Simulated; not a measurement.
# CHSi (doublet): one geometry, many settings at distance Si1–C2 = 1.379 Å

Aim: run CHSi (doublet) at one geometry under a spread of methods and options, and see what each costs and gives.

Program: an electronic-structure code, Gaussian basis. Level of theory: the settings change from run to run. These are calculated values, not measurements.

33 further runs of the same task are left out: 8 for a known fault of the program, 23 that didn't finish, 2 set aside as unsound or not needed.

### 1 The system

The geometry derives from a PBE0/def2-TZVP stationary point (not a proven minimum). One bond is set to the value named and the two fragments are kept rigid.

3 atoms, charge 0, spin multiplicity 2.

Atoms are counted from 1 here; the program's logs count them from 0.

Bond lengths: Si1–C2 1.379 Å, Si1–H3 1.500 Å. Angles: C2–Si1–H3 180.0°.

### 2 NEVPT4(SD)(1,2)/6-31G

The input, in.yaml:

```yaml
crystal:
  periodic: [false, false, false]
  atoms:
    - {symbol: Si, position_ang: [0.000000, 0.000000, 0.040178]}
    - {symbol: C, position_ang: [0.000000, 0.000000, 1.419178]}
    - {symbol: H, position_ang: [0.000000, 0.000000, -1.459355]}
basis:
  gaussian: {orbitals: 6-31G, point_charges: [{charge: -1.00, position_ang: [2.911, 0.290, -0.162]}]}
magnetization: {spin_polarized: false, initial_magnetization: 1}
hamiltonian: {pseudopotentials: {relativity: none}}
correlation: {method: fic_nevpt4_sd, electrons: outside_noble_gas, active_space: {window: {electrons: 1, orbitals: 2}}}
```

Launch:

```console
$ dft run in.yaml --threads 1 --pin off --events-out ev --progress --plain --max-ram 2393MiB
```

Output:

```text
Functional definition: HF
  name "HF"
  cite "Fock, Z. Phys. 61, 126 (1930) doi:10.1007/BF01340294"
  parent pbe
  exchange = exact_x
  correlation = 0
299 factors; integrals over basis functions are off by at most 1.3e-4 eV
mean field evaluation 1: about -8894.6001 eV, gradient 2.6e1 eV
mean field evaluation 2: about -8894.6075 eV, gradient 2.6e1 eV
mean field evaluation 4: about -8897.9471 eV, gradient 3.4e0 eV
mean field evaluation 8: about -8898.0857 eV, gradient 2.3e-3 eV
mean field evaluation 16: about -8897.9329 eV, gradient 2.4e0 eV
mean field evaluation 32: about -8897.5413 eV, gradient 7.1e0 eV
mean field -8898.08568549 eV, -326.9986176025 hartree, gradient 4.0e-6 eV, S^2 0.750000; 7 other end points of the search recorded, 0 dependent functions left out
reference -8898.08568549 eV, -326.9986176025 hartree; 11, 10 occupied and 13, 14 virtual orbitals, 299 factors
state -8898.08568549 eV, -326.9986176025 hartree
state -8898.08568549 eV, -326.9986176025 hartree; corrected -8902.27653148 eV, -327.1526283522 hartree
WARN: 1 active orbitals are nearly empty or full. The corrections depend on them more than the energy does, and are more stable in an active space without them
Total energy: -8902.27653148 eV, -327.1526283522 hartree
```

It took 0.54 s on 1 thread of Arm Neoverse V1, shared host.

From the report: 2 determinants; active occupations 1.00, 0.00. The report marks this result as in doubt.

### 3 CASSCF(5,8)/6-31G

The input, in.yaml:

```yaml
crystal:
  periodic: [false, false, false]
  atoms:
    - {symbol: Si, position_ang: [0.000000, 0.000000, 0.040178]}
    - {symbol: C, position_ang: [0.000000, 0.000000, 1.419178]}
    - {symbol: H, position_ang: [0.000000, 0.000000, -1.459355]}
basis:
  gaussian: {orbitals: 6-31G}
magnetization: {spin_polarized: false, initial_magnetization: 1}
correlation: {active_space: {window: {electrons: 5, orbitals: 8}, states: [{multiplicity: 2, weights: [1, 1, 1]}]}}
scf: {lower_state_search: off}
```

The command is unchanged.

Output (excerpt; [...] marks lines left out):

```text
Functional definition: HF
  name "HF"
  cite "Fock, Z. Phys. 61, 126 (1930) doi:10.1007/BF01340294"
  parent pbe
[...]
504 factors; integrals over basis functions are off by at most 4.9e-8 eV
[...]
mean field -8897.61859934 eV, -326.9814525033 hartree, gradient 2.3e-6 eV, S^2 0.750000; 0 other end points of the search recorded, 0 dependent functions left out
reference -8897.61859934 eV, -326.9814525033 hartree; 11, 10 occupied and 13, 14 virtual orbitals, 504 factors
state -8899.85631473 eV, -327.0636870271 hartree
state -8898.01179124 eV, -326.9959020392 hartree
state -8897.95798506 eV, -326.9939246985 hartree
Total energy: -8898.60869701 eV, -327.0178379216 hartree
Checks for a lower state left out: stability, starts, cluster_reference, orbital_swaps, neighbouring_geometries, increment
```

It took 4.1 s on 1 thread of Arm Neoverse V1, shared host.

From the report: 1,568 determinants; active occupations (of the averaged states) 1.61, 1.61, 1.61, 0.07, 0.07, 0.03, 0.00, 0.00.

### 4 CISD/aug-cc-pVDZ

The input, in.yaml:

```yaml
crystal:
  periodic: [false, false, false]
  atoms:
    - {symbol: Si, position_ang: [0.000000, 0.000000, 0.040178]}
    - {symbol: C, position_ang: [0.000000, 0.000000, 1.419178]}
    - {symbol: H, position_ang: [0.000000, 0.000000, -1.459355]}
basis:
  gaussian: {orbitals: aug-cc-pVDZ}
magnetization: {spin_polarized: false, initial_magnetization: 1}
correlation: {active_space: {ras: {orbitals: [4, 1, 48], electrons: 9, max_holes: 2, max_particles: 2}, fixed_orbitals: true}}
scf: {lower_state_search: light}
```

Same command.

Output:

```text
Functional definition: HF
  name "HF"
  cite "Fock, Z. Phys. 61, 126 (1930) doi:10.1007/BF01340294"
  parent pbe
  exchange = exact_x
  correlation = 0
603 factors; integrals over basis functions are off by at most 8.3e-4 eV
mean field evaluation 1: about -8895.5350 eV, gradient 3.0e1 eV
mean field evaluation 2: about -8895.5358 eV, gradient 3.0e1 eV
mean field evaluation 4: about -8899.3941 eV, gradient 4.8e0 eV
mean field evaluation 8: about -8899.6265 eV, gradient 1.9e-1 eV
mean field evaluation 16: about -8898.3431 eV, gradient 3.4e-2 eV
mean field evaluation 32: about -8898.3431 eV, gradient 5.0e-2 eV
mean field -8899.62711919 eV, -327.0552642464 hartree, gradient 1.9e-6 eV, S^2 0.750000; 5 other end points of the search recorded, 0 dependent functions left out
reference -8899.62711919 eV, -327.0552642464 hartree; 11, 10 occupied and 48, 49 virtual orbitals, 603 factors
state -8905.27923242 eV, -327.2629755762 hartree
Total energy: -8905.27923242 eV, -327.2629755762 hartree
```

It took 3.8 s on 1 thread of Arm Neoverse V1, shared host.

From the report: 25,915 determinants.

### 5 BCCD(T) on ROHF/def2-SVPD

The input, in.yaml:

```yaml
crystal:
  periodic: [false, false, false]
  atoms:
    - {symbol: Si, position_ang: [0.000000, 0.000000, 0.040178]}
    - {symbol: C, position_ang: [0.000000, 0.000000, 1.419178]}
    - {symbol: H, position_ang: [0.000000, 0.000000, -1.459355]}
basis:
  gaussian: {orbitals: def2-SVPD}
magnetization: {spin_polarized: false, initial_magnetization: 1}
correlation: {method: bccd_t, electrons: outside_noble_gas}
accuracy: high
scf: {lower_state_search: off}
output: {forces: true}
```

The command is unchanged.

Output (excerpt; [...] marks lines left out):

```text
Functional definition: HF
  name "HF"
  cite "Fock, Z. Phys. 61, 126 (1930) doi:10.1007/BF01340294"
  parent pbe
[...]
891 factors; integrals over basis functions are off by at most 3.5e-9 eV
[...]
mean field -8896.28656642 eV, -326.9325011962 hartree, gradient 1.1e-8 eV, S^2 0.750000; 0 other end points of the search recorded, 0 dependent functions left out
6 core orbitals not correlated: weight in the atoms' cores, before any rotation towards them, 1.000 or more for the frozen orbitals, at most 0.000 for the correlated occupied ones
reference -8896.28656642 eV, -326.9325011962 hartree; 5, 4 occupied and 41, 42 virtual orbitals, 891 factors
second order -5.43272156 eV of doubles, -0.05388942 eV of singles
cycle   1  -5.82796781 eV  change   -3.4e-1 eV  update   8.8e-2
[...]
cycle  28  -6.13692929 eV  change   3.0e-10 eV  update  7.5e-10
perturbative correction -0.33968211 eV, -0.0124830871 hartree
[...]
Total energy: -8902.76317781 eV, -327.1705122750 hartree
Atom 0 at     0.000000     0.000000     0.040178 Å, force     0.000000     0.000000   -21.564210 eV/Å
Atom 1 at     0.000000     0.000000     1.419178 Å, force     0.000000    -0.000000    20.957746 eV/Å
Atom 2 at     0.000000     0.000000    -1.459355 Å, force    -0.000000    -0.000000     0.606464 eV/Å
Dipole moment:    -0.000000     0.000000    -0.564410 e Å
Checks for a lower state left out: starts, cluster_reference, orbital_swaps, neighbouring_geometries, increment
```

Run time: 16 s. Hardware: 1 thread of Arm Neoverse V1, shared host; peak memory 0.34 GiB.

From the report: correlation -6.4766 eV; largest double amplitude 0.07.

### 6 CASCI(1,2)/cc-pVDZ

The input, in.yaml:

```yaml
crystal:
  periodic: [false, false, false]
  atoms:
    - {symbol: Si, position_ang: [0.000000, 0.000000, 0.040178]}
    - {symbol: C, position_ang: [0.000000, 0.000000, 1.419178]}
    - {symbol: H, position_ang: [0.000000, 0.000000, -1.459355]}
basis:
  gaussian: {orbitals: cc-pVDZ}
magnetization: {spin_polarized: false, initial_magnetization: 1}
correlation: {active_space: {window: {electrons: 1, orbitals: 2}, fixed_orbitals: true}}
```

Same command.

Output:

```text
Functional definition: HF
  name "HF"
  cite "Fock, Z. Phys. 61, 126 (1930) doi:10.1007/BF01340294"
  parent pbe
  exchange = exact_x
  correlation = 0
360 factors; integrals over basis functions are off by at most 1.2e-3 eV
mean field evaluation 1: about -8896.2815 eV, gradient 2.6e1 eV
mean field evaluation 2: about -8896.2866 eV, gradient 2.6e1 eV
mean field evaluation 4: about -8899.4186 eV, gradient 4.0e0 eV
mean field evaluation 8: about -8899.5713 eV, gradient 1.2e-3 eV
mean field evaluation 16: about -8898.2584 eV, gradient 2.3e-5 eV
mean field evaluation 32: about -8898.2583 eV, gradient 3.8e-2 eV
mean field -8899.57128262 eV, -327.0532122903 hartree, gradient 1.9e-6 eV, S^2 0.750000; 5 other end points of the search recorded, 0 dependent functions left out
reference -8899.57128262 eV, -327.0532122903 hartree; 11, 10 occupied and 26, 27 virtual orbitals, 360 factors
state -8899.57128262 eV, -327.0532122903 hartree
Total energy: -8899.57128262 eV, -327.0532122903 hartree
```

It took 0.39 s on 1 thread of Arm Neoverse V1, shared host.

From the report: 2 determinants; active occupations 1.00, 0.00. With so small a space the active step adds no correlation: the energy is the mean field's.

### 7 CCSDT on ROHF/STO-3G

in.yaml: that of step 6 with these lines changed.

```diff
@@ -7,4 +7,5 @@
 basis:
-  gaussian: {orbitals: cc-pVDZ}
+  gaussian: {orbitals: STO-3G}
 magnetization: {spin_polarized: false, initial_magnetization: 1}
-correlation: {active_space: {window: {electrons: 1, orbitals: 2}, fixed_orbitals: true}}
+correlation: {method: ccsdt, electrons: outside_noble_gas}
+accuracy: high
```

Same command.

Output (excerpt; [...] marks lines left out):

```text
Functional definition: HF
  name "HF"
  cite "Fock, Z. Phys. 61, 126 (1930) doi:10.1007/BF01340294"
  parent pbe
[...]
248 factors; integrals over basis functions are off by at most 8.3e-9 eV
[...]
mean field -8795.28290606 eV, -323.2206851408 hartree, gradient 7.0e-9 eV, S^2 0.750000; 6 other end points of the search recorded, 0 dependent functions left out
[...]
determinant -8795.28290606 eV, -323.2206851408 hartree, with singles and doubles -8799.22463231 eV, -323.3655409086 hartree
determinant -8793.44885068 eV, -323.1532848487 hartree, with singles and doubles -8796.75300241 eV, -323.2747101852 hartree
unrestricted determinant -8795.83974280 eV, -323.2411485137 hartree, S^2 1.2829
6 core orbitals not correlated: weight in the atoms' cores, before any rotation towards them, 0.999 or more for the frozen orbitals, at most 0.000 for the correlated occupied ones
reference -8795.28290606 eV, -323.2206851408 hartree; 5, 4 occupied and 4, 5 virtual orbitals, 248 factors
second order -3.24508232 eV of doubles, -0.03517634 eV of singles
cycle   1  -3.50836732 eV  change   -2.2e-1 eV  update   8.1e-2
[...]
cycle  32  -4.00703680 eV  change   4.4e-11 eV  update  3.5e-10
Total energy: -8799.28994286 eV, -323.3679410273 hartree
```

Run time: 1.4 s. Hardware: 1 thread of Arm Neoverse V1, shared host.

From the report: correlation -4.0070 eV; T1 0.028; largest double amplitude 0.15.

### 8 MRCISD+Q(relaxed)(1,3)/6-31G

in.yaml: that of step 7 with these lines changed.

```diff
@@ -7,5 +7,5 @@
 basis:
-  gaussian: {orbitals: STO-3G}
+  gaussian: {orbitals: 6-31G}
 magnetization: {spin_polarized: false, initial_magnetization: 1}
-correlation: {method: ccsdt, electrons: outside_noble_gas}
-accuracy: high
+correlation: {method: fic_mrcisd_q_relaxed, electrons: all, active_space: {window: {electrons: 1, orbitals: 3}}}
+scf: {lower_state_search: off}
```

Same command.

Output (excerpt; [...] marks lines left out):

```text
Functional definition: HF
  name "HF"
  cite "Fock, Z. Phys. 61, 126 (1930) doi:10.1007/BF01340294"
  parent pbe
[...]
299 factors; integrals over basis functions are off by at most 1.3e-4 eV
[...]
mean field -8897.61837192 eV, -326.9814441458 hartree, gradient 2.3e-6 eV, S^2 0.750000; 0 other end points of the search recorded, 0 dependent functions left out
reference -8897.61837192 eV, -326.9814441458 hartree; 11, 10 occupied and 13, 14 virtual orbitals, 299 factors
state -8897.61837192 eV, -326.9814441458 hartree
contracted CI cycle   1: correlation 0.00000000 eV, 0.0000000000 hartree, residual 1.51e1 eV
contracted CI cycle   2: correlation -3.73946242 eV, -0.1374227093 hartree, residual 3.11e0 eV
contracted CI cycle   3: correlation -4.01570900 eV, -0.1475745836 hartree, residual 1.23e0 eV
contracted CI cycle   4: correlation -4.05350731 eV, -0.1489636461 hartree, residual 5.63e-1 eV
contracted CI cycle   5: correlation -4.06242725 eV, -0.1492914477 hartree, residual 2.14e-1 eV
contracted CI cycle   6: correlation -4.06356515 eV, -0.1493332647 hartree, residual 7.38e-2 eV
contracted CI cycle   7: correlation -4.06367892 eV, -0.1493374460 hartree, residual 2.35e-2 eV
contracted CI cycle   8: correlation -4.06369081 eV, -0.1493378829 hartree, residual 8.02e-3 eV
contracted CI cycle   9: correlation -4.06369215 eV, -0.1493379319 hartree, residual 2.51e-3 eV
contracted CI cycle  10: correlation -4.06369231 eV, -0.1493379381 hartree, residual 9.71e-4 eV
state -8897.61837192 eV, -326.9814441458 hartree; corrected -8902.17854674 eV, -327.1490274793 hartree
WARN: 2 active orbitals are nearly empty or full. The corrections depend on them more than the energy does, and are more stable in an active space without them
Total energy: -8902.17854674 eV, -327.1490274793 hartree
Checks for a lower state left out: stability, starts, cluster_reference, orbital_swaps, neighbouring_geometries, increment
```

It took 0.63 s on 1 thread of Arm Neoverse V1, shared host.

From the report: 2 determinants; active occupations 1.00, 0.00, 0.00. The report marks this result as in doubt.

### 9 MP2 on ROHF/6-31G

in.yaml: that of step 8 with these lines changed.

```diff
@@ -9,3 +9,3 @@
 magnetization: {spin_polarized: false, initial_magnetization: 1}
-correlation: {method: fic_mrcisd_q_relaxed, electrons: all, active_space: {window: {electrons: 1, orbitals: 3}}}
-scf: {lower_state_search: off}
+correlation: {method: mp2, electrons: valence}
+output: {forces: true}
```

Same command.

Output (excerpt; [...] marks lines left out):

```text
Functional definition: HF
  name "HF"
  cite "Fock, Z. Phys. 61, 126 (1930) doi:10.1007/BF01340294"
  parent pbe
[...]
299 factors; integrals over basis functions are off by at most 1.3e-4 eV
[...]
mean field -8897.61837192 eV, -326.9814441458 hartree, gradient 2.3e-6 eV, S^2 0.750000; 3 other end points of the search recorded, 0 dependent functions left out
[...]
unrestricted determinant -8898.16534066 eV, -327.0015448762 hartree, S^2 1.3200
6 core orbitals not correlated: weight in the atoms' cores, before any rotation towards them, 1.000 or more for the frozen orbitals, at most 0.000 for the correlated occupied ones
reference -8897.61837192 eV, -326.9814441458 hartree; 5, 4 occupied and 13, 14 virtual orbitals, 299 factors
second order -3.65887730 eV of doubles, -0.04280208 eV of singles
[...]
Total energy: -8901.32005130 eV, -327.1174783537 hartree
Atom 0 at     0.000000     0.000000     0.040178 Å, force    -0.000000    -0.000000   -22.998423 eV/Å
Atom 1 at     0.000000     0.000000     1.419178 Å, force     0.000000     0.000000    22.464676 eV/Å
Atom 2 at     0.000000     0.000000    -1.459355 Å, force    -0.000000     0.000000     0.533747 eV/Å
Dipole moment:    -0.000000    -0.000000    -0.490383 e Å
```

Run time: 0.37 s. Hardware: 1 thread of Arm Neoverse V1, shared host.

### 10 BCCD(T) on ROHF/6-31G

in.yaml: that of step 9 with these lines changed.

```diff
@@ -9,3 +9,3 @@
 magnetization: {spin_polarized: false, initial_magnetization: 1}
-correlation: {method: mp2, electrons: valence}
+correlation: {method: bccd_t, electrons: valence, diis_vectors: 1}
 output: {forces: true}
```

The command is unchanged.

Output (excerpt; [...] marks lines left out):

```text
Functional definition: HF
  name "HF"
  cite "Fock, Z. Phys. 61, 126 (1930) doi:10.1007/BF01340294"
  parent pbe
[...]
299 factors; integrals over basis functions are off by at most 1.3e-4 eV
[...]
mean field -8897.61837192 eV, -326.9814441458 hartree, gradient 2.3e-6 eV, S^2 0.750000; 3 other end points of the search recorded, 0 dependent functions left out
[...]
determinant -8897.61837192 eV, -326.9814441458 hartree, with singles and doubles -8901.94266797 eV, -327.1403590943 hartree
determinant -8895.93148222 eV, -326.9194520925 hartree, with singles and doubles -8899.85622119 eV, -327.0636835897 hartree
unrestricted determinant -8898.16534066 eV, -327.0015448762 hartree, S^2 1.3200
6 core orbitals not correlated: weight in the atoms' cores, before any rotation towards them, 1.000 or more for the frozen orbitals, at most 0.000 for the correlated occupied ones
reference -8897.61837192 eV, -326.9814441458 hartree; 5, 4 occupied and 13, 14 virtual orbitals, 299 factors
second order -3.65887730 eV of doubles, -0.04280208 eV of singles
cycle   1  -4.30618443 eV  change    1.8e-2 eV  update   1.2e-2
[...]
cycle  31  -4.31324781 eV  change    9.9e-7 eV  update   8.5e-7
perturbative correction -0.14604272 eV, -0.0053669709 hartree
[...]
Total energy: -8902.07766244 eV, -327.1453200499 hartree
Atom 0 at     0.000000     0.000000     0.040178 Å, force    -0.000000     0.000000   -23.014761 eV/Å
Atom 1 at     0.000000     0.000000     1.419178 Å, force    -0.000000    -0.000000    22.744389 eV/Å
Atom 2 at     0.000000     0.000000    -1.459355 Å, force     0.000000    -0.000000     0.270372 eV/Å
Dipole moment:     0.000000     0.000000    -0.468738 e Å
```

Wall time 1.4 s (1 thread of Arm Neoverse V1, shared host).

From the report: correlation -4.4593 eV; largest double amplitude 0.11.

### 11 All runs side by side

Where basis and cores are those of an earlier FCI/6-31G run (-8902.1215 eV), and the state is the same kind, the miss against it is given. † marks a result that the program doubts.

```tsv
level	correlated	functions	energy (eV)	from FCI (meV)	time
NEVPT4(SD)(1,2)/6-31G (beside a point charge) †	outside noble gas	24	-8902.2765		0.54 s
CASSCF(5,8)/6-31G (mean of several states)		24	-8898.6087		4.1 s
CISD/aug-cc-pVDZ	outside noble gas	59	-8905.2792		3.8 s
BCCD(T) on ROHF/def2-SVPD	outside noble gas	52	-8902.7632		16 s
CASCI(1,2)/cc-pVDZ		37	-8899.5713		0.39 s
CCSDT on ROHF/STO-3G	outside noble gas	15	-8799.2899		1.4 s
MRCISD+Q(relaxed)(1,3)/6-31G †	all	24	-8902.1785		0.63 s
MP2 on ROHF/6-31G	valence	24	-8901.3201	801.5	0.37 s
BCCD(T) on ROHF/6-31G	valence	24	-8902.0777	43.8	1.4 s
```

### 12 Summary of results

| quantity | value |
| --- | --- |
| runs | 9 |
| quickest | MP2 on ROHF/6-31G, 0.37 s |
| slowest | BCCD(T) on ROHF/def2-SVPD, 16 s |

What this shows: Total energies in different bases, with other cores or another treatment of relativity can't be set against each other. BCCD(T) on ROHF/def2-SVPD took 43 times as long as MP2 on ROHF/6-31G; the jobs differ in more than the method. Among the correlated runs with a miss given, it spans +44 to +801 meV.
